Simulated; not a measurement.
Property card for MgS

MgS (rock salt, Fm-3m), a = 5.2031 Å, b = 5.2031 Å, c = 5.2031 Å, α = 90.00°, β = 90.00°, γ = 90.00°; the cell used has 2 atoms.

Space group Fm-3m (No. 225), rock salt; conventional cell a = b = c = 5.203 Å, α = β = γ = 90.00°.

Method: the unnamed program at the r²SCAN level (PAW). Structure relaxed to zero pressure with the same functional. Other levels are named where they apply.

Cell and energy:

| Quantity | Result |
|---|---|
| Volume per atom | 17.61 Å³ |
| Density | 2.66 g/cm³ |
| Formation energy from the elements (no fitted shifts) | -1.68 eV/atom |

Electronic structure:

| Item | Result |
|---|---|
| Band gap | 3.46 eV (indirect) |
| Valence-band maximum | at Γ |
| Conduction-band minimum | at X (3 equivalent valleys) |
| Smallest direct gap on the standard path | 4.64 eV |
| Electron effective mass | 0.30, 0.30, 0.52 mₑ (principal values) |
| Hole effective mass, band 1 of 3 at the edge | 0.93 along [100], 7.8 along [110], 2.3 along [111] (mₑ) |
| Hole effective mass, band 2 of 3 at the edge | 0.93 along [100], 0.93 along [110], 2.3 along [111] (mₑ) |
| Hole effective mass, band 3 of 3 at the edge | 0.28 along [100], 0.22 along [110], 0.21 along [111] (mₑ) |
| HSE06 gap on the r²SCAN cell | 3.80 eV |

Mechanics:

| Quantity | Result |
|---|---|
| Bulk modulus (Birch–Murnaghan fit) | 79.8 GPa |
| Pressure derivative B′ | 4.0 |
| Elastic constants (relaxed ions, GPa) | C11 = 151, C12 = 44.1, C44 = 60.3 |
| Mechanical stability | stable (all eigenvalues of C positive) |
| Hill bulk and shear moduli | 79.8 and 57.5 GPa |
| Young's modulus | 139 GPa |
| Poisson's ratio | 0.21 |
| Debye temperature from the elastic constants | 588 K |

Dielectric response:

| Quantity | Value |
|---|---|
| Electronic dielectric constant ε∞ (DFPT) | 4.90 |
| Static dielectric constant ε0 (ions relaxed, cell fixed) | 14.5 |
| Born charges (a third of the trace) | S -2.31, Mg +2.31 e |

Phonons:

| Property | Value |
|---|---|
| Highest zone-centre frequency (without LO–TO term) | 237 cm⁻¹ |
| Zone-centre stability | no imaginary mode at Γ |
| Dynamical stability on the path | stable (no imaginary branch) |
| Zero-point energy | 42.4 meV/atom |
| Vibrational entropy at 300 K | 25.1 J/(K·mol of atoms) |

Charges:

| Quantity | Value |
|---|---|
| Bader charges | S -1.71, Mg +1.71 e |

Measured values beside these (the calculation is for a static lattice, so differences also hold thermal and zero-point effects unless the basis says static lattice):

| quantity | measured | r²SCAN | basis and source |
|---|---|---|---|
| a (Å) | 5.188 | 5.203 | static lattice; 0 K; corrected for zero-point motion; as given in Tamar Goldzak, Xiao Wang, Hong-Zhou Ye et al., The Journal of Chemical Physics (2022), arXiv:2208.04865 |
| B₀ (GPa) | 81.0 | 79.8 | static lattice; 0 K; corrected for zero-point motion; as given in Tamar Goldzak, Xiao Wang, Hong-Zhou Ye et al., The Journal of Chemical Physics (2022), arXiv:2208.04865 |
| ω_TO (cm⁻¹) | 240 | 237 | temperature not stated; as given in Artem Chmeruk, Maribel Núñez-Valdez, Applied Physics A (2023), arXiv:2212.11645 |
| ΔH_f (eV/atom) | -1.79 | -1.68 | room temperature; 298 K; as given in Yubo Zhang, Daniil A. Kitchaev, Julia Yang et al., npj Computational Materials (2018), doi:10.1038/s41524-018-0065-z |

The cell was relaxed with r²SCAN under the symmetry of its start. The references are the lowest solids computed at this level, not always the standard phases.

Potentials: the later of the program's two PAW sets.
